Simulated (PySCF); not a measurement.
# CH3CF2CN: NMR shifts at several levels of theory, part 1 of 2

How much do the NMR shifts of CH3CF2CN (`CC(F)(F)C#N`) depend on the level of theory, and what does each level cost?

The runs use PySCF 2.14.0, with density-fitted response routines of our own; the level of theory stands in each step. All values are computed, except where a source is named. Atoms count from 0, in the outputs and in this text.

**What was measured.**

G. Saielli, R. Bini, A. Bagno, Computational 19F NMR. 2. Organic compounds, RSC Adv. 2014, ESI (exp. from Berger-Braun-Kalinowski 1994 and Everett 1995) reports: 19F shift of F2, F3 against CFCl3 (phase not stated) -85.4 ppm.

The runs below are set against these values where they give the same quantity.

## Step 1: The starting structure

9 atoms, charge 0, multiplicity 1; geometry from: MMFF94s. The atoms were then displaced at random by about 0.03 Å, so the start is not that level's minimum.

Bonds of the start (Å): C0–C1 1.42, C1–F2 1.36, C1–F3 1.38, C1–C4 1.48, C4–N5 1.17, C0–H6 1.08, C0–H7 1.18, C0–H8 1.07.

## Step 2: Geometry optimisation at PBE0-D3(BJ)/def2-SVP

What the job is given:

```
{"job": {"xc": "PBE0", "basis": "def2-SVP", "d3": "d3bj", "grid": 1, "shake": 0.03, "kind": "geom"}, "charge": 0, "multiplicity": 1}
C     -0.940520     0.091340    -0.011340
C      0.363290    -0.394730     0.247180
F      0.359700    -1.694980    -0.149490
F      0.701280    -0.355900     1.585630
C      1.427490     0.351750    -0.469560
N      2.240250     0.999290    -1.003530
H     -1.725430    -0.427720     0.510660
H     -1.046680     1.222160     0.298220
H     -1.246630     0.139350    -1.033420
```

On the command line:

```console
> OMP_NUM_THREADS=1 python probes_run.py task.json out
```

One launch serves the whole session: the jobs run in the order shown.

Standard output:

```text
step   0  E = -369.85442108  max force = 0.094222
step   1  E = -369.86633019  max force = 0.023571
step   2  E = -369.86848836  max force = 0.008869
step   3  E = -369.86902982  max force = 0.004688
step   4  E = -369.86917894  max force = 0.002413
step   5  E = -369.86924337  max force = 0.001516
step   6  E = -369.86925381  max force = 0.000479
step   7  E = -369.86925625  max force = 0.000240
optimisation converged
```

Wall time 24 s (1 thread of Arm Neoverse V1, shared host); peak memory 0.4 GiB.

The steps of the relaxation:

```csv
step,energy from step 0 (eV),largest force component (eV/Å)
0,0.0000,4.8451
1,-0.3241,1.2121
2,-0.3828,0.4561
3,-0.3975,0.2411
4,-0.4016,0.1241
5,-0.4033,0.0780
6,-0.4036,0.0246
7,-0.4037,0.0123
```

Distances of close pairs at the start and the end, largest changes first:

```csv
bond,before (Å),after (Å),change (Å)
C0–C1,1.415,1.506,+0.090
C0–H7,1.177,1.098,-0.080
C1–F3,1.381,1.350,-0.031
C0–H8,1.068,1.098,+0.030
C0–H6,1.076,1.099,+0.023
C4–N5,1.168,1.155,-0.013
C1–F2,1.359,1.350,-0.009
C1–C4,1.484,1.487,+0.003
```

The next job starts from the end point, and lists it.

```csv
at the end point,value
point group (found at 0.08 Å tolerance),Cs
"rotational constants (GHz, main isotopes)","5.236, 2.893, 2.838"
dipole moment (D),3.15
```

## Step 3: Shielding tensors: KT2/pcSseg-2

What the job is given:

```
{"job": {"kind": "nmr", "xc": "KT2", "basis": "pcSseg-2", "pop": false}, "charge": 0, "multiplicity": 1}
C     -0.984961     0.217128    -0.109017
C      0.324851    -0.471832     0.168125
F      0.443397    -1.578975    -0.595650
F      0.382079    -0.865405     1.458302
C      1.499399     0.399336    -0.101571
N      2.387787     1.101957    -0.326994
H     -1.793995    -0.488699     0.124071
H     -1.083084     1.109293     0.522962
H     -1.042726     0.507760    -1.165880
```

Level: GIAO KT2/pcSseg-2 NMR shielding, non-relativistic, gas phase.

Standard output:

```text
coarse grid: 8352 points
cycle   1  E = -376.0079406347  dE =  7.907e-01  |g| = 1.006e+00  |ddm| = 2.190e+00
cycle   2  E = -375.2712111806  dE =  7.367e-01  |g| = 2.229e+00  |ddm| = 1.589e+00
cycle   3  E = -376.1172434380  dE = -8.460e-01  |g| = 5.178e-01  |ddm| = 1.280e+00
cycle   4  E = -376.1741867442  dE = -5.694e-02  |g| = 1.387e-01  |ddm| = 3.321e-01
cycle   5  E = -376.1777390268  dE = -3.552e-03  |g| = 5.589e-02  |ddm| = 1.207e-01
cycle   6  E = -376.1784111147  dE = -6.721e-04  |g| = 8.130e-03  |ddm| = 4.034e-02
cycle   7  E = -376.1784259560  dE = -1.484e-05  |g| = 1.924e-03  |ddm| = 9.258e-03
cycle   8  E = -376.1784267496  dE = -7.936e-07  |g| = 2.791e-04  |ddm| = 1.913e-03
final grid: 83944 points
cycle   9  E = -376.1857265901  dE = -4.045e-04  |g| = 2.811e-02  |ddm| = 1.970e-01
cycle  10  E = -376.1854214281  dE =  3.052e-04  |g| = 5.223e-02  |ddm| = 3.918e-02
cycle  11  E = -376.1858412060  dE = -4.198e-04  |g| = 3.110e-03  |ddm| = 2.607e-02
cycle  12  E = -376.1858413832  dE = -1.772e-07  |g| = 3.034e-03  |ddm| = 3.045e-03
cycle  13  E = -376.1858433395  dE = -1.956e-06  |g| = 4.319e-04  |ddm| = 1.710e-03
cycle  14  E = -376.1858433838  dE = -4.436e-08  |g| = 7.672e-05  |ddm| = 4.911e-04
cycle  15  E = -376.1858433851  dE = -1.290e-09  |g| = 2.598e-05  |ddm| = 7.679e-05
cycle  16  E = -376.1858433852  dE = -1.112e-10  |g| = 9.716e-06  |ddm| = 1.802e-05
converged SCF energy = -376.1858433852

GIAO shielding tensors (ppm)
atom      isotropic    diamagn.    paramagn.     s11        s22        s33       span
  0 C      155.007     246.622     -91.615    137.664    143.097    184.259     46.595
  1 C       65.966     238.838    -172.872     41.583     75.792     80.523     38.940
  2 F      252.449     468.162    -215.713    143.155    300.458    313.734    170.578
  3 F      252.880     468.187    -215.307    144.224    300.517    313.900    169.676
  4 C       71.227     266.004    -194.777    -39.914    -38.655    292.249    332.163
  5 N      -23.707     326.929    -350.635   -172.128   -170.583    271.591    443.719
  6 H       29.428      29.256       0.172     26.456     27.526     34.303      7.847
  7 H       29.405      30.195      -0.790     26.370     27.665     34.181      7.811
  8 H       29.408      30.167      -0.759     26.375     27.651     34.197      7.823
```

Run time: 35 s. Hardware: 1 thread of Arm Neoverse V1, shared host; peak memory 0.72 GiB.

Shifts follow as δ = σ(reference) − σ, with reference shieldings (ppm) from runs at the same level and on the same kind of geometry: 1H TMS 31.18, 13C TMS 182.3, 19F CFCl3 136.3, 15N NH3 260.1. The references are single molecules in the gas phase, so shifts against H2O, NH3, PH3, H3PO4 or CFCl3 are not on the usual liquid scales and can be off by tens of ppm. Atoms listed in one row are averaged.

```csv
atoms,environment,σ (ppm),δ (ppm),measured
C1,"fully substituted sp3 carbon bonded to 2 F, α to a nitrile",66.0,116.3,–
C4,nitrile carbon,71.2,111.1,–
C0,methyl carbon,155.0,27.3,–
"H6, H7, H8",hydrogen on a methyl carbon,29.41,1.76,–
"F2, F3",fluorine of a CF2 group,252.7,-116.3,-85.4
N5,nitrile nitrogen,-23.7,283.8,–
```

Sources of the measured values: G. Saielli, R. Bini, A. Bagno, Computational 19F NMR. 2. Organic compounds, RSC Adv. 2014, ESI (exp. from Berger-Braun-Kalinowski 1994 and Everett 1995), against CFCl3.

## Step 4: Nuclear shieldings: KT3/pcSseg-2

The job, as its differences from that of step 3:

```diff
@@ -1,2 +1,2 @@
-{"job": {"kind": "nmr", "xc": "KT2", "basis": "pcSseg-2", "pop": false}, "charge": 0, "multiplicity": 1}
+{"job": {"kind": "nmr", "xc": "KT3", "basis": "pcSseg-2", "pop": false}, "charge": 0, "multiplicity": 1}
 C     -0.984961     0.217128    -0.109017
```

Level: GIAO KT3/pcSseg-2 NMR shielding, non-relativistic, gas phase.

Standard output:

```text
coarse grid: 8352 points
cycle   1  E = -375.5374269792  dE =  7.816e-01  |g| = 1.019e+00  |ddm| = 2.122e+00
cycle   2  E = -374.7838563155  dE =  7.536e-01  |g| = 2.247e+00  |ddm| = 1.711e+00
cycle   3  E = -375.6462266327  dE = -8.624e-01  |g| = 5.385e-01  |ddm| = 1.353e+00
cycle   4  E = -375.7082949513  dE = -6.207e-02  |g| = 1.341e-01  |ddm| = 3.498e-01
cycle   5  E = -375.7115166731  dE = -3.222e-03  |g| = 5.591e-02  |ddm| = 1.245e-01
cycle   6  E = -375.7122022666  dE = -6.856e-04  |g| = 8.091e-03  |ddm| = 4.107e-02
cycle   7  E = -375.7122168600  dE = -1.459e-05  |g| = 2.025e-03  |ddm| = 9.804e-03
cycle   8  E = -375.7122177753  dE = -9.153e-07  |g| = 3.313e-04  |ddm| = 2.042e-03
final grid: 83944 points
cycle   9  E = -375.7162813980  dE = -3.789e-04  |g| = 2.635e-02  |ddm| = 1.691e-01
cycle  10  E = -375.7160386366  dE =  2.428e-04  |g| = 4.701e-02  |ddm| = 3.584e-02
cycle  11  E = -375.7163699040  dE = -3.313e-04  |g| = 5.839e-03  |ddm| = 2.533e-02
cycle  12  E = -375.7163765653  dE = -6.661e-06  |g| = 2.184e-03  |ddm| = 3.768e-03
cycle  13  E = -375.7163774728  dE = -9.075e-07  |g| = 5.757e-04  |ddm| = 1.386e-03
cycle  14  E = -375.7163775503  dE = -7.750e-08  |g| = 8.646e-05  |ddm| = 4.685e-04
cycle  15  E = -375.7163775520  dE = -1.746e-09  |g| = 2.083e-05  |ddm| = 1.006e-04
cycle  16  E = -375.7163775521  dE = -9.527e-11  |g| = 4.323e-06  |ddm| = 2.167e-05
converged SCF energy = -375.7163775521

GIAO shielding tensors (ppm)
atom      isotropic    diamagn.    paramagn.     s11        s22        s33       span
  0 C      154.362     246.544     -92.182    137.871    143.014    182.202     44.331
  1 C       66.625     239.445    -172.819     42.384     76.210     81.281     38.897
  2 F      259.282     469.703    -210.421    151.072    306.888    319.886    168.815
  3 F      259.695     469.733    -210.038    152.110    306.869    320.108    167.998
  4 C       71.123     265.271    -194.149    -39.945    -38.687    292.001    331.946
  5 N      -20.873     332.121    -352.994   -169.526   -167.886    274.794    444.320
  6 H       29.593      29.419       0.175     26.632     27.737     34.412      7.780
  7 H       29.583      30.589      -1.006     26.584     27.861     34.304      7.719
  8 H       29.586      30.558      -0.972     26.590     27.848     34.319      7.730
```

It took 35 s on 1 thread of Arm Neoverse V1, shared host; peak memory 0.71 GiB.

This run: δ C1 114.7, C4 110.2, C0 26.9, F2 -112.6, H6 1.77 ppm (means over like atoms).

## Step 5: NMR shieldings: B97-D/pcSseg-2

The job, as its differences from that of step 4:

```diff
@@ -1,2 +1,2 @@
-{"job": {"kind": "nmr", "xc": "KT3", "basis": "pcSseg-2", "pop": false}, "charge": 0, "multiplicity": 1}
+{"job": {"kind": "nmr", "xc": "B97-D", "basis": "pcSseg-2", "pop": false}, "charge": 0, "multiplicity": 1}
 C     -0.984961     0.217128    -0.109017
```

With the program's defaults for keys left out, this is: GIAO B97-D/pcSseg-2 NMR shielding, non-relativistic, gas phase.

Standard output:

```text
coarse grid: 8352 points
cycle   1  E = -370.3150838762  dE =  7.480e-01  |g| = 9.527e-01  |ddm| = 2.144e+00
cycle   2  E = -369.6039306078  dE =  7.112e-01  |g| = 2.162e+00  |ddm| = 1.583e+00
cycle   3  E = -370.4060824151  dE = -8.022e-01  |g| = 5.381e-01  |ddm| = 1.292e+00
cycle   4  E = -370.4676237499  dE = -6.154e-02  |g| = 1.166e-01  |ddm| = 3.230e-01
cycle   5  E = -370.4699003902  dE = -2.277e-03  |g| = 5.326e-02  |ddm| = 1.132e-01
cycle   6  E = -370.4704855971  dE = -5.852e-04  |g| = 8.204e-03  |ddm| = 3.609e-02
cycle   7  E = -370.4705004926  dE = -1.490e-05  |g| = 1.823e-03  |ddm| = 9.466e-03
cycle   8  E = -370.4705011710  dE = -6.784e-07  |g| = 2.688e-04  |ddm| = 1.748e-03
final grid: 83944 points
cycle   9  E = -370.4627692596  dE = -1.137e-04  |g| = 2.087e-02  |ddm| = 8.577e-02
cycle  10  E = -370.4625791593  dE =  1.901e-04  |g| = 3.995e-02  |ddm| = 2.956e-02
cycle  11  E = -370.4628184008  dE = -2.392e-04  |g| = 7.858e-03  |ddm| = 2.169e-02
cycle  12  E = -370.4628318172  dE = -1.342e-05  |g| = 9.267e-04  |ddm| = 3.878e-03
cycle  13  E = -370.4628319555  dE = -1.383e-07  |g| = 2.872e-04  |ddm| = 7.814e-04
cycle  14  E = -370.4628319740  dE = -1.852e-08  |g| = 6.109e-05  |ddm| = 2.634e-04
cycle  15  E = -370.4628319748  dE = -8.276e-10  |g| = 1.969e-05  |ddm| = 6.071e-05
converged SCF energy = -370.4628319748

GIAO shielding tensors (ppm)
atom      isotropic    diamagn.    paramagn.     s11        s22        s33       span
  0 C      151.351     246.904     -95.553    134.397    140.047    179.609     45.212
  1 C       61.045     238.225    -177.179     36.184     70.580     76.371     40.188
  2 F      263.510     469.610    -206.100    156.632    309.313    324.584    167.951
  3 F      263.926     469.637    -205.711    157.663    309.495    324.619    166.956
  4 C       63.538     266.207    -202.668    -50.967    -49.649    291.231    342.199
  5 N      -32.839     333.414    -366.254   -186.562   -185.595    273.639    460.201
  6 H       29.605      29.572       0.033     26.714     27.810     34.289      7.575
  7 H       29.616      30.409      -0.793     26.697     27.943     34.209      7.512
  8 H       29.619      30.384      -0.766     26.701     27.930     34.225      7.523
```

It took 33 s on 1 thread of Arm Neoverse V1, shared host; peak memory 0.77 GiB.

Key values: δ C1 118.0, C4 115.5, C0 27.7, F2 -109.5, H6 1.78 ppm (means over like atoms).

(Continued in part 2 of 2.)
